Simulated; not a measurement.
# H₂S (triplet): B3LYP, r2SCANh, wB97M-V over a scan of the distance H1–H2 along a hydrogen transfer, cc-pVDZ

Aim: run H₂S (triplet) with these functionals over a scan of the distance H1–H2 along a hydrogen transfer, and hold them against the top wave-function level at the same points.

Computed with an electronic-structure code, Gaussian basis. Level: cc-pVDZ, all electrons in the functionals.

The runs, in order: B3LYP, r2SCANh, wB97M-V, at 0.693 Å; 0.745 Å; 0.783 Å; 0.821 Å; 0.859 Å; 0.898 Å; 0.936 Å; 0.974 Å; 1.012 Å.

### Step 1. The geometry

The geometry derives from fragments relaxed apart (PBE0/def2-TZVP) and kept rigid, so it is no stationary point. A hydrogen atom is moved between rigid fragments.

3 atoms, charge 0, spin multiplicity 3.

Atoms are counted from 1 here; the program's logs count them from 0.

Bond lengths: H1–H2 0.745 Å, H2–S3 1.647 Å. Angles: H1–H2–S3 180.0°.

No dispersion term is added; wB97M-V holds VV10 nonlocal correlation. B3LYP takes the VWN-RPA correlation.

The geometry shown and the zero of energy belong to the point 0.745 Å. The yardstick, FCI, and other wave-function levels (R restricted, U unrestricted, valence and pair active spaces) come from earlier runs.

### Step 2. B3LYP, 0.693 Å

Input file in.yaml:

```yaml
crystal:
  periodic: [false, false, false]
  atoms:
    - {symbol: H, position_ang: [0.000000, 0.000000, -1.028333]}
    - {symbol: H, position_ang: [0.000000, 0.000000, -0.335333]}
    - {symbol: S, position_ang: [0.000000, 0.000000, 1.363667]}
basis:
  gaussian: {orbitals: cc-pVDZ}
magnetization: {spin_polarized: true, initial_magnetization: 2}
hamiltonian: {xc: {name: B3LYP}}
```

Run with:

```bash
> dft run in.yaml --threads 1 --pin off --events-out ev --progress --plain --max-ram 4096MiB --backend cpu
```

Output, shortened:

```text
Functional definition: B3LYP
  name "B3LYP"
  cite "Stephens, Devlin, Chabalowski & Frisch, J. Phys. Chem. 98, 11623 (1994) doi:10.1021/j100096a001"
  cite "Becke, Phys. Rev. A 38, 3098 (1988) doi:10.1103/PhysRevA.38.3098"
  cite "Lee, Yang & Parr, Phys. Rev. B 37, 785 (1988) doi:10.1103/PhysRevB.37.785"
  cite "Vosko, Wilk & Nusair, Can. J. Phys. 58, 1200 (1980) doi:10.1139/p80-159"
[...]
278 factors; integrals over basis functions are off by at most 1.3e-3 eV
[...]
mean field -10864.82492511 eV, -399.2749515551 hartree, gradient 1.4e-5 eV, S^2 2.004183; 1 other end points of the search recorded, 0 dependent functions left out
reference -10864.82507916 eV, -399.2749572160 hartree; 10, 8 occupied and 18, 20 virtual orbitals, 278 factors
Total energy: -10864.82507916 eV, -399.2749572160 hartree
```

Run time: 1 s. Hardware: 1 thread of AMD EPYC 7R13, shared host.

From the report: ⟨S²⟩ of the determinant 2.004 (pure triplet: 2.00).

### Step 3. B3LYP, 0.745 Å

Input file in.yaml:

```yaml
crystal:
  periodic: [false, false, false]
  atoms:
    - {symbol: H, position_ang: [0.000000, 0.000000, -1.045667]}
    - {symbol: H, position_ang: [0.000000, 0.000000, -0.300667]}
    - {symbol: S, position_ang: [0.000000, 0.000000, 1.346333]}
basis:
  gaussian: {orbitals: cc-pVDZ}
magnetization: {spin_polarized: true, initial_magnetization: 2}
hamiltonian: {xc: {name: B3LYP}}
```

Same command.

Output, shortened:

```text
Functional definition: B3LYP
  name "B3LYP"
  cite "Stephens, Devlin, Chabalowski & Frisch, J. Phys. Chem. 98, 11623 (1994) doi:10.1021/j100096a001"
  cite "Becke, Phys. Rev. A 38, 3098 (1988) doi:10.1103/PhysRevA.38.3098"
  cite "Lee, Yang & Parr, Phys. Rev. B 37, 785 (1988) doi:10.1103/PhysRevB.37.785"
  cite "Vosko, Wilk & Nusair, Can. J. Phys. 58, 1200 (1980) doi:10.1139/p80-159"
[...]
278 factors; integrals over basis functions are off by at most 1.3e-3 eV
[...]
mean field -10864.91500508 eV, -399.2782619329 hartree, gradient 2.1e-5 eV, S^2 2.005062; 1 other end points of the search recorded, 0 dependent functions left out
reference -10864.91516139 eV, -399.2782676769 hartree; 10, 8 occupied and 18, 20 virtual orbitals, 278 factors
Total energy: -10864.91516139 eV, -399.2782676769 hartree
```

Wall time 1.1 s (1 thread of AMD EPYC 7R13, shared host).

From the report: ⟨S²⟩ of the determinant 2.005 (pure triplet: 2.00).

### Step 4. B3LYP, 0.783 Å

Input file in.yaml:

```yaml
crystal:
  periodic: [false, false, false]
  atoms:
    - {symbol: H, position_ang: [0.000000, 0.000000, -1.058333]}
    - {symbol: H, position_ang: [0.000000, 0.000000, -0.275333]}
    - {symbol: S, position_ang: [0.000000, 0.000000, 1.333667]}
basis:
  gaussian: {orbitals: cc-pVDZ}
magnetization: {spin_polarized: true, initial_magnetization: 2}
hamiltonian: {xc: {name: B3LYP}}
```

Same command.

Output, shortened:

```text
Functional definition: B3LYP
  name "B3LYP"
  cite "Stephens, Devlin, Chabalowski & Frisch, J. Phys. Chem. 98, 11623 (1994) doi:10.1021/j100096a001"
  cite "Becke, Phys. Rev. A 38, 3098 (1988) doi:10.1103/PhysRevA.38.3098"
  cite "Lee, Yang & Parr, Phys. Rev. B 37, 785 (1988) doi:10.1103/PhysRevB.37.785"
  cite "Vosko, Wilk & Nusair, Can. J. Phys. 58, 1200 (1980) doi:10.1139/p80-159"
[...]
278 factors; integrals over basis functions are off by at most 1.2e-3 eV
[...]
mean field -10864.92442376 eV, -399.2786080629 hartree, gradient 2.7e-5 eV, S^2 2.005812; 1 other end points of the search recorded, 0 dependent functions left out
reference -10864.92458223 eV, -399.2786138867 hartree; 10, 8 occupied and 18, 20 virtual orbitals, 278 factors
Total energy: -10864.92458223 eV, -399.2786138867 hartree
```

It took 0.73 s on 1 thread of AMD EPYC 7R13, shared host.

From the report: ⟨S²⟩ of the determinant 2.006 (pure triplet: 2.00).

From 0.745 Å: -0.009 eV.

### Step 5. B3LYP, 0.821 Å

Input file in.yaml:

```yaml
crystal:
  periodic: [false, false, false]
  atoms:
    - {symbol: H, position_ang: [0.000000, 0.000000, -1.071000]}
    - {symbol: H, position_ang: [0.000000, 0.000000, -0.250000]}
    - {symbol: S, position_ang: [0.000000, 0.000000, 1.321000]}
basis:
  gaussian: {orbitals: cc-pVDZ}
magnetization: {spin_polarized: true, initial_magnetization: 2}
hamiltonian: {xc: {name: B3LYP}}
```

Same command.

Output, shortened:

```text
Functional definition: B3LYP
  name "B3LYP"
  cite "Stephens, Devlin, Chabalowski & Frisch, J. Phys. Chem. 98, 11623 (1994) doi:10.1021/j100096a001"
  cite "Becke, Phys. Rev. A 38, 3098 (1988) doi:10.1103/PhysRevA.38.3098"
  cite "Lee, Yang & Parr, Phys. Rev. B 37, 785 (1988) doi:10.1103/PhysRevB.37.785"
  cite "Vosko, Wilk & Nusair, Can. J. Phys. 58, 1200 (1980) doi:10.1139/p80-159"
[...]
278 factors; integrals over basis functions are off by at most 1.1e-3 eV
[...]
mean field -10864.90173309 eV, -399.2777741961 hartree, gradient 9.9e-6 eV, S^2 2.006581; 1 other end points of the search recorded, 0 dependent functions left out
reference -10864.90189409 eV, -399.2777801128 hartree; 10, 8 occupied and 18, 20 virtual orbitals, 278 factors
Total energy: -10864.90189409 eV, -399.2777801128 hartree
```

Wall time 0.61 s (1 thread of AMD EPYC 7R13, shared host).

From the report: ⟨S²⟩ of the determinant 2.007 (pure triplet: 2.00).

From 0.745 Å: +0.013 eV.

### Step 6. B3LYP, 0.859 Å

Input file in.yaml:

```yaml
crystal:
  periodic: [false, false, false]
  atoms:
    - {symbol: H, position_ang: [0.000000, 0.000000, -1.083667]}
    - {symbol: H, position_ang: [0.000000, 0.000000, -0.224667]}
    - {symbol: S, position_ang: [0.000000, 0.000000, 1.308333]}
basis:
  gaussian: {orbitals: cc-pVDZ}
magnetization: {spin_polarized: true, initial_magnetization: 2}
hamiltonian: {xc: {name: B3LYP}}
```

Same command.

Output, shortened:

```text
Functional definition: B3LYP
  name "B3LYP"
  cite "Stephens, Devlin, Chabalowski & Frisch, J. Phys. Chem. 98, 11623 (1994) doi:10.1021/j100096a001"
  cite "Becke, Phys. Rev. A 38, 3098 (1988) doi:10.1103/PhysRevA.38.3098"
  cite "Lee, Yang & Parr, Phys. Rev. B 37, 785 (1988) doi:10.1103/PhysRevB.37.785"
  cite "Vosko, Wilk & Nusair, Can. J. Phys. 58, 1200 (1980) doi:10.1139/p80-159"
[...]
278 factors; integrals over basis functions are off by at most 1.3e-3 eV
[...]
mean field -10864.85733051 eV, -399.2761424315 hartree, gradient 1.0e-5 eV, S^2 2.007270; 1 other end points of the search recorded, 0 dependent functions left out
reference -10864.85749427 eV, -399.2761484496 hartree; 10, 8 occupied and 18, 20 virtual orbitals, 278 factors
Total energy: -10864.85749427 eV, -399.2761484496 hartree
```

It took 0.62 s on 1 thread of AMD EPYC 7R13, shared host.

From the report: ⟨S²⟩ of the determinant 2.007 (pure triplet: 2.00).

From 0.745 Å: +0.058 eV.

### Step 7. B3LYP, 0.898 Å

Input file in.yaml:

```yaml
crystal:
  periodic: [false, false, false]
  atoms:
    - {symbol: H, position_ang: [0.000000, 0.000000, -1.096667]}
    - {symbol: H, position_ang: [0.000000, 0.000000, -0.198667]}
    - {symbol: S, position_ang: [0.000000, 0.000000, 1.295333]}
basis:
  gaussian: {orbitals: cc-pVDZ}
magnetization: {spin_polarized: true, initial_magnetization: 2}
hamiltonian: {xc: {name: B3LYP}}
```

Same command.

Output, shortened:

```text
Functional definition: B3LYP
  name "B3LYP"
  cite "Stephens, Devlin, Chabalowski & Frisch, J. Phys. Chem. 98, 11623 (1994) doi:10.1021/j100096a001"
  cite "Becke, Phys. Rev. A 38, 3098 (1988) doi:10.1103/PhysRevA.38.3098"
  cite "Lee, Yang & Parr, Phys. Rev. B 37, 785 (1988) doi:10.1103/PhysRevB.37.785"
  cite "Vosko, Wilk & Nusair, Can. J. Phys. 58, 1200 (1980) doi:10.1139/p80-159"
[...]
278 factors; integrals over basis functions are off by at most 1.5e-3 eV
[...]
mean field -10864.79695577 eV, -399.2739237005 hartree, gradient 9.6e-6 eV, S^2 2.007778; 1 other end points of the search recorded, 0 dependent functions left out
reference -10864.79712243 eV, -399.2739298252 hartree; 10, 8 occupied and 18, 20 virtual orbitals, 278 factors
Total energy: -10864.79712243 eV, -399.2739298252 hartree
```

Wall time 0.7 s (1 thread of AMD EPYC 7R13, shared host).

From the report: ⟨S²⟩ of the determinant 2.008 (pure triplet: 2.00).

From 0.745 Å: +0.118 eV.

### Step 8. B3LYP, 0.936 Å

Input file in.yaml:

```yaml
crystal:
  periodic: [false, false, false]
  atoms:
    - {symbol: H, position_ang: [0.000000, 0.000000, -1.109333]}
    - {symbol: H, position_ang: [0.000000, 0.000000, -0.173333]}
    - {symbol: S, position_ang: [0.000000, 0.000000, 1.282667]}
basis:
  gaussian: {orbitals: cc-pVDZ}
magnetization: {spin_polarized: true, initial_magnetization: 2}
hamiltonian: {xc: {name: B3LYP}}
```

Launched as before.

Output, shortened:

```text
Functional definition: B3LYP
  name "B3LYP"
  cite "Stephens, Devlin, Chabalowski & Frisch, J. Phys. Chem. 98, 11623 (1994) doi:10.1021/j100096a001"
  cite "Becke, Phys. Rev. A 38, 3098 (1988) doi:10.1103/PhysRevA.38.3098"
  cite "Lee, Yang & Parr, Phys. Rev. B 37, 785 (1988) doi:10.1103/PhysRevB.37.785"
  cite "Vosko, Wilk & Nusair, Can. J. Phys. 58, 1200 (1980) doi:10.1139/p80-159"
[...]
278 factors; integrals over basis functions are off by at most 1.3e-3 eV
[...]
mean field -10864.72820482 eV, -399.2713971498 hartree, gradient 8.9e-6 eV, S^2 2.007986; 1 other end points of the search recorded, 0 dependent functions left out
reference -10864.72837419 eV, -399.2714033743 hartree; 10, 8 occupied and 18, 20 virtual orbitals, 278 factors
Total energy: -10864.72837419 eV, -399.2714033743 hartree
```

Run time: 0.79 s. Hardware: 1 thread of AMD EPYC 7R13, shared host.

From the report: ⟨S²⟩ of the determinant 2.008 (pure triplet: 2.00).

From 0.745 Å: +0.187 eV.

### Step 9. B3LYP, 0.974 Å

Input file in.yaml:

```yaml
crystal:
  periodic: [false, false, false]
  atoms:
    - {symbol: H, position_ang: [0.000000, 0.000000, -1.122000]}
    - {symbol: H, position_ang: [0.000000, 0.000000, -0.148000]}
    - {symbol: S, position_ang: [0.000000, 0.000000, 1.270000]}
basis:
  gaussian: {orbitals: cc-pVDZ}
magnetization: {spin_polarized: true, initial_magnetization: 2}
hamiltonian: {xc: {name: B3LYP}}
```

Launched as before.

Output, shortened:

```text
Functional definition: B3LYP
  name "B3LYP"
  cite "Stephens, Devlin, Chabalowski & Frisch, J. Phys. Chem. 98, 11623 (1994) doi:10.1021/j100096a001"
  cite "Becke, Phys. Rev. A 38, 3098 (1988) doi:10.1103/PhysRevA.38.3098"
  cite "Lee, Yang & Parr, Phys. Rev. B 37, 785 (1988) doi:10.1103/PhysRevB.37.785"
  cite "Vosko, Wilk & Nusair, Can. J. Phys. 58, 1200 (1980) doi:10.1139/p80-159"
[...]
280 factors; integrals over basis functions are off by at most 1.2e-3 eV
[...]
mean field -10864.65100867 eV, -399.2685602438 hartree, gradient 8.7e-5 eV, S^2 2.007875; 0 other end points of the search recorded, 0 dependent functions left out
reference -10864.65118050 eV, -399.2685665583 hartree; 10, 8 occupied and 18, 20 virtual orbitals, 280 factors
Total energy: -10864.65118050 eV, -399.2685665583 hartree
```

Run time: 1.1 s. Hardware: 1 thread of AMD EPYC 7R13, shared host.

From the report: ⟨S²⟩ of the determinant 2.008 (pure triplet: 2.00).

From 0.745 Å: +0.264 eV.

### Step 10. B3LYP, 1.012 Å

Input file in.yaml:

```yaml
crystal:
  periodic: [false, false, false]
  atoms:
    - {symbol: H, position_ang: [0.000000, 0.000000, -1.134667]}
    - {symbol: H, position_ang: [0.000000, 0.000000, -0.122667]}
    - {symbol: S, position_ang: [0.000000, 0.000000, 1.257333]}
basis:
  gaussian: {orbitals: cc-pVDZ}
magnetization: {spin_polarized: true, initial_magnetization: 2}
hamiltonian: {xc: {name: B3LYP}}
```

Launched as before.

Output, shortened:

```text
Functional definition: B3LYP
  name "B3LYP"
  cite "Stephens, Devlin, Chabalowski & Frisch, J. Phys. Chem. 98, 11623 (1994) doi:10.1021/j100096a001"
  cite "Becke, Phys. Rev. A 38, 3098 (1988) doi:10.1103/PhysRevA.38.3098"
  cite "Lee, Yang & Parr, Phys. Rev. B 37, 785 (1988) doi:10.1103/PhysRevB.37.785"
  cite "Vosko, Wilk & Nusair, Can. J. Phys. 58, 1200 (1980) doi:10.1139/p80-159"
[...]
280 factors; integrals over basis functions are off by at most 1.1e-3 eV
[...]
mean field -10864.56366606 eV, -399.2653504619 hartree, gradient 6.6e-5 eV, S^2 2.007480; 0 other end points of the search recorded, 0 dependent functions left out
reference -10864.56383998 eV, -399.2653568534 hartree; 10, 8 occupied and 18, 20 virtual orbitals, 280 factors
Total energy: -10864.56383998 eV, -399.2653568534 hartree
```

Run time: 0.68 s. Hardware: 1 thread of AMD EPYC 7R13, shared host.

From the report: ⟨S²⟩ of the determinant 2.007 (pure triplet: 2.00).

From 0.745 Å: +0.351 eV.

### Step 11. r2SCANh, 0.693 Å

Input file in.yaml:

```yaml
crystal:
  periodic: [false, false, false]
  atoms:
    - {symbol: H, position_ang: [0.000000, 0.000000, -1.028333]}
    - {symbol: H, position_ang: [0.000000, 0.000000, -0.335333]}
    - {symbol: S, position_ang: [0.000000, 0.000000, 1.363667]}
basis:
  gaussian: {orbitals: cc-pVDZ}
magnetization: {spin_polarized: true, initial_magnetization: 2}
hamiltonian: {xc: {name: r2SCANh}}
```

The command is unchanged.

Output, shortened:

```text
Functional definition: r2SCANh
  name "r2SCANh"
  cite "Bursch, Neugebauer, Ehlert & Grimme, J. Chem. Phys. 156, 134105 (2022) doi:10.1063/5.0086040"
  cite "Furness, Kaplan, Ning, Perdew & Sun, J. Phys. Chem. Lett. 11, 8208 (2020) doi:10.1021/acs.jpclett.0c02405"
  cite "Furness, Kaplan, Ning, Perdew & Sun, J. Phys. Chem. Lett. 11, 9248 (2020) doi:10.1021/acs.jpclett.0c03077"
  parent r2scan
[...]
278 factors; integrals over basis functions are off by at most 1.3e-3 eV
[...]
mean field -10863.38016738 eV, -399.2218576877 hartree, gradient 2.4e-5 eV, S^2 2.006867; 1 other end points of the search recorded, 0 dependent functions left out
reference -10863.38017347 eV, -399.2218579113 hartree; 10, 8 occupied and 18, 20 virtual orbitals, 278 factors
Total energy: -10863.38017347 eV, -399.2218579113 hartree
```

It took 1.5 s on 1 thread of AMD EPYC 7R13, shared host.

From the report: ⟨S²⟩ of the determinant 2.007 (pure triplet: 2.00).

[end of part 1 of 3]
